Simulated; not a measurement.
# UCCSD/6-311G(d,p) run of NH (imidogen)

Aim: the vertical electron affinity of NH (imidogen) at UCCSD/6-311G**, from 2 runs. 

Program for the calculation: unnamed code.

56 further runs of the same task are left out: 56 set aside as unsound or not needed.

**What is known from experiment.**

Q: What is the bond length?
A: The isotope-independent Born–Oppenheimer equilibrium distance is 103.606721 ± 0.000013 pm, derived from a Dunham analysis of rotational and ro-vibrational data for NH, ¹⁵NH, ND and ¹⁵ND [1].

Q: What are the rotational constants of ¹⁵ND?
A: Millimetre and submillimetre-wave spectroscopy of a discharge in ¹⁵N₂, D₂ and argon, in a cell cooled by liquid nitrogen, gives B₀ = 261083.4809 ± 0.0096 MHz and B₁ = 253597.797 ± 0.024 MHz, with 1σ statistical errors [1]. Zero-point motion places B₀ about 1.4 % below the equilibrium constant, as half the step from B₀ to B₁ shows.

Q: How large is the spin-spin splitting?
A: For ¹⁵ND in v = 0, the same spectra give the electron spin-spin parameter λ₀ = 27544.852 ± 0.022 MHz [1]; the zero-field splitting D is 2λ.

Q: What are the hyperfine constants?
A: In v = 0 of ¹⁵ND, the Fermi contact constants b_F are −26.519 ± 0.020 MHz for ¹⁵N and −10.062 ± 0.021 MHz for D, and the dipolar constants c are 95.154 ± 0.056 MHz and 14.236 ± 0.078 MHz [1]. The deuterium quadrupole coupling eQq is 0.271 ± 0.093 MHz [1], so its 1σ error is about a third of the value.

Q: Where does NH emit?
A: A peak at 336.0 nm in the optical emission of an Ar/H₂/N₂ hollow cathode discharge is attributed, with reference to earlier work, to the A ³Π–X ³Σ⁻ band [2]. It is the position of an emission band, not a vertical excitation energy.

Sources

[1] "The rotational spectrum of $^{15}$ND. Isotopic-independent Dunham-type analysis of the imidogen radical" (2018, arXiv:1811.02370)
[2] "Generation of Ammonia in a Pulsed Hollow Cathode Discharge Operated in an Ar/H2/N2 Gas Mixture Detected by Fourier Transform Infrared" (2024, doi:10.1021/acssuschemeng.4c08054)

This is context; the session makes no direct comparison.

## 1. The molecule

The species is NH (2 atoms), meant as a triplet with charge 0. SMILES: `[NH]`. Geometry: the measured bond length.

Bond lengths: N1–H2 1.036 Å.

## 2. A single-point energy at UCCSD/6-311G(d,p)

File run.yaml:

```yaml
basis:
  gaussian: {orbitals: 6-311G_st__st_.json}
crystal:
  periodic: [false, false, false]
  atoms:
    - {symbol: "N", position_ang: [0.000000, 0.000000, 0.000000]}
    - {symbol: H, position_ang: [0.000000, 0.000000, 1.036210]}
magnetization: {spin_polarized: true, initial_magnetization: 2}
correlation: {method: ccsd, frozen_orbitals: {H: 0, "N": 1}}
accuracy: high
scf: {omitted_lower_state_checks: [cluster_reference, increment]}
```

The basis set 6-311G** is read from a file made from the Basis Set Exchange's data (not shown).

Started as:

```bash
$ dft run run.yaml --threads 1 --pin off --max-ram 2610MiB --events-out events.jsonl --progress --plain --runs-dir runs
```

What it wrote (excerpt; [...] marks lines left out):

```text
Warning: RAYON_NUM_THREADS=1 ignored (pool sized by the plan → 1); use --threads N
Functional definition: HF
  name "HF"
[...]
357 factors; integrals over basis functions are off by at most 3.4e-9 eV
[...]
mean field -1495.97141682 eV, -54.9759355622 hartree, gradient 2.3e-8 eV, S^2 2.014491; 0 other end points of the search recorded, 0 dependent functions left out
1 core orbitals not correlated: weight in the atoms' cores, before any rotation towards them, 1.000 or more for the frozen orbitals, at most 0.000 for the correlated occupied ones
reference -1495.97141682 eV, -54.9759355622 hartree; 4, 2 occupied and 19, 21 virtual orbitals, 357 factors
second order -3.05753869 eV of doubles, -0.00000000 eV of singles
cycle   1  -3.43635130 eV  change   -3.8e-1 eV  update   3.4e-2
[...]
cycle  20  -3.56840033 eV  change  -2.8e-10 eV  update  3.8e-10
Total energy: -1499.53981715 eV, -55.1070718557 hartree
Checks for a lower state left out: cluster_reference, increment
```

Wall time 0.3 s (1 thread of Arm Neoverse V1, shared host).

## 3. The doublet anion, same level

File run.yaml:

```yaml
crystal:
  periodic: [false, false, false]
  atoms:
    - symbol: "N"
      position_ang: [0.000000, 0.000000, 0.000000]
    - symbol: H
      position_ang: [0.000000, 0.000000, 1.036210]
basis:
  gaussian: {orbitals: 6-311G_st__st_.json}
total_charge: -1
magnetization: {spin_polarized: true, initial_magnetization: 1}
correlation: {method: ccsd, frozen_orbitals: {H: 0, "N": 1}}
accuracy: high
scf: {omitted_lower_state_checks: [cluster_reference, increment]}
```

The basis set 6-311G** is read from a file made from the Basis Set Exchange's data (not shown).

Started as:

```bash
$ dft run run.yaml --threads 1 --pin off --max-ram 2610MiB --events-out events.jsonl --progress --plain --runs-dir runs
```

What it wrote (excerpt; [...] marks lines left out):

```text
Warning: RAYON_NUM_THREADS=1 ignored (pool sized by the plan → 1); use --threads N
[... 2 set-up lines as earlier in the session ...]
[...]
357 factors; integrals over basis functions are off by at most 3.4e-9 eV
[...]
mean field -1493.47425216 eV, -54.8841664537 hartree, gradient 1.1e-8 eV, S^2 0.755392; 7 other end points of the search recorded, 0 dependent functions left out
1 core orbitals not correlated: weight in the atoms' cores, before any rotation towards them, 1.000 or more for the frozen orbitals, at most 0.000 for the correlated occupied ones
reference -1493.47425216 eV, -54.8841664537 hartree; 4, 3 occupied and 19, 20 virtual orbitals, 357 factors
second order -4.10771294 eV of doubles, -0.00000000 eV of singles
cycle   1  -4.39473193 eV  change   -2.9e-1 eV  update   3.5e-2
[...]
cycle  21  -4.52139793 eV  change  -4.5e-10 eV  update  6.6e-10
Total energy: -1497.99565010 eV, -55.0503247631 hartree
Checks for a lower state left out: cluster_reference, increment
```

It took 0.42 s on 1 thread of Arm Neoverse V1, shared host.

## 4. What came out

Level: UCCSD/6-311G**, 1 core orbital frozen.

```
                                                 quantity         value
                                 triplet NH: total energy  -55.10707 Eh
   triplet NH: correlation energy (1 core orbital frozen)    -131.1 mEh
            triplet NH: ⟨S²⟩ of the reference determinant         2.014
                                triplet NH: T1 diagnostic         0.009
                              doublet anion: total energy  -55.05032 Eh
doublet anion: correlation energy (1 core orbital frozen)    -166.2 mEh
         doublet anion: ⟨S²⟩ of the reference determinant         0.755
                             doublet anion: T1 diagnostic         0.007
        vertical electron affinity (to the doublet anion)     -1.544 eV
```

What this shows: The anion lies 1.54 eV (149 kJ/mol) above the neutral: the electron isn't bound at this level, and such a value depends on the basis. Without diffuse functions anions come out too high.
